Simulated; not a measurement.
With DFT-HSE06 with PAW potentials, MgF₂ in the rutile structure (P4_2/mnm) relaxes to a = 4.642 Å, c = 3.056 Å. Mg has 6 nearest neighbours from 1.99 Å (octahedral); F has 3 nearest neighbours from 1.99 Å (trigonal planar).

It is gapped at this level: 9.39 eV (direct). The valence maximum lies at Γ and the conduction minimum at Γ.

An equation-of-state fit gives a bulk modulus of 99.2 GPa. Bader charges are Mg +1.79, F -0.90 e.

Measured, for comparison: gap (eV) 12.40 [temperature not stated; as given in Andrés Aguado, Andrés Ayuela, José M. López et al., Journal of the Physical Society of Japan (1999), arXiv:cond-mat/9901145] against 9.39. The calculation is for a static lattice.

The HSE06 relaxation kept the symmetry of its start. The hybrid was solved on a coarse mesh, the path and, where they were found, the r²SCAN edge points; its band edges are the extreme levels among these.

Potentials: the earlier of the program's two PAW sets. The files were generated under PBE; for other functionals the program regenerates the frozen cores, and for LDA and PBEsol the local potential too.
